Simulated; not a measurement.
CdS (wurtzite, P6_3mc), r²SCAN in a plane-wave PAW code, all energies at zero smearing, with the estimated change up to a 700 eV cutoff added, with one set of potentials and settings (totals compare only within such a set). Cell of 4 atoms (2 Cd, 2 S): -18351.238 eV.

```json
[
 {"element": "Cd", "reference phase": "P6_3/mmc, 2 atoms in the cell", "E (eV/atom)": "-8268.1834"},
 {"element": "S", "reference phase": "P2/c, 32 atoms in the cell", "E (eV/atom)": "-905.8156"}
]
```

Formation energy per atom, worked out: (-18351.238 − 2×(-8268.1834) − 2×(-905.8156))/4 = -0.810 eV/atom (-78 kJ per mol of atoms), at 0 K, without zero-point energy or fitted corrections.

Measured, for comparison: ΔH_f (eV/atom) -0.78 [room temperature; 298 K; as given in Yubo Zhang, Daniil A. Kitchaev, Julia Yang et al., npj Computational Materials (2018), doi:10.1038/s41524-018-0065-z] against -0.81. The calculation is for a static lattice.

The r²SCAN relaxation kept the symmetry of its start. The references are the lowest solids computed at this level, not always the standard phases.

Potentials: the later of the program's two PAW sets.
